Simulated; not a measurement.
Chalcopyrite AgAlS₂ was calculated with PBEsol+SOC (plane waves, PAW).

Settings: plane-wave cutoff 520 eV, 8×8×8 k mesh, Fermi–Dirac smearing 0.01 eV, PAW data made under PBE.

Cell (measured lattice):

```
AgAlS2
1.0
   -2.86000     2.86000     5.06500
    2.86000    -2.86000     5.06500
    2.86000     2.86000    -5.06500
Al Ag S
2 2 4
Direct
  0.50000   0.50000   0.00000
  0.25000   0.75000   0.50000
  0.00000   0.00000   0.00000
  0.75000   0.25000   0.50000
  0.87500   0.83722   0.46222
  0.16278   0.62500   0.03778
  0.37500   0.41278   0.53778
  0.58722   0.12500   0.96222
```

Q: Give the computed band gap.

A: 
- band gap = 1.81 eV (direct)

Measured, for comparison: band gap 3.6 eV (temperature not stated, not corrected to a static lattice, direct or pseudo-direct at Γ; as tabulated in Ghosh et al. (2024), arXiv:2401.16805). Computed (rounded) less measured: band gap -1.79 eV.

Note: cell and atoms aren't relaxed at this level (pressure -0.3 GPa).

It cost very roughly 11 core-minutes of CPU time.

The program is a quantum-chemistry and plane-wave code.
